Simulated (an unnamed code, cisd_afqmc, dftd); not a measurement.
System: CH$_{4}$S, charge 0, singlet. CH4S (SMILES CS).
B3LYP-D3(BJ)/def2-TZVP minimum from the unnamed code:
```xyz
6

C     -0.0402     1.1565     0.0077
S     -0.0524    -0.6664    -0.0048
H      1.2792    -0.8404     0.0008
H     -1.0838     1.4664     0.0045
H      0.4371     1.5427     0.9058
H      0.4463     1.5550    -0.8800
```

Wanted: enthalpy of formation at 298 K (by atomisation, with harmonic B3LYP-D3(BJ) thermal terms and the atoms' measured values of the G2/97 table; no spin-orbit terms), in kJ/mol. Radicals and triplets start from unrestricted determinants; spin-orbit coupling is neglected. Cores are frozen in correlated methods. Rows without X2C or -DK are non-relativistic. AFQMC/CISD: phaseless, guided by CISD from CCSD amplitudes; bars are statistical, one sigma. Outlying blocks are dropped, and bars are widened where a walk drifts. Over all cases where full CI ran beside it in this data, AFQMC minus full CI had a median of +0.1 mEh and passed +0.4 mEh in a tenth of the cases. CBS(X,Y): correlation extrapolated as X^-3, Hartree-Fock from the larger set (Q,5: extrapolated as (X+1)exp(-9√X)). A bracket is a step between two methods taken in the basis named. The functionals are non-relativistic, so their misses hold any scalar relativity. Double hybrids freeze cores in their MP2 part. '+ core + X2C': CCSD(T) terms for core correlation (cc-pwCVTZ, 1s frozen past Ne) and scalar relativity (cc-pVTZ-DK). Where a partner has so few electrons that a lower coupled-cluster level is exact, that level stands in.

Measured: -5.5 kcal/mol, -23.0 kJ/mol (G2/97 table in ASE (Curtiss et al.)); atomic spin-orbit terms, which the calculations lack, would raise the computed values.

```csv
level,program,enthalpy of formation at 298 K (kJ/mol),error against that value
HF/cc-pV(D+d)Z,unnamed code,518.7,541.7
B2PLYP-D3(BJ)/def2-TZVPD,unnamed code + dftd3,1.9,24.9
MP2/cc-pV(D+d)Z,unnamed code,124.9,147.9
CCSD/cc-pV(D+d)Z,unnamed code,138.4,161.4
CCSDT(Q)/cc-pV(D+d)Z,unnamed code,120.7,143.7
AFQMC/CISD/cc-pV(T+d)Z,cisd_afqmc,22.4 ± 0.8,45.4
"CCSD(T)/CBS(cc-pV(Q+d)Z,cc-pV(5+d)Z) + [AFQMC/CISD - CCSD(T)]/cc-pV(T+d)Z + core + X2C",unnamed code + cisd_afqmc,-29.1 ± 0.8,-6.1
"CCSD(T)/CBS(cc-pV(Q+d)Z,cc-pV(5+d)Z) + [CCSDT(Q) - CCSD(T)]/cc-pV(D+d)Z + core + X2C",unnamed code,-28.7,-5.7
```
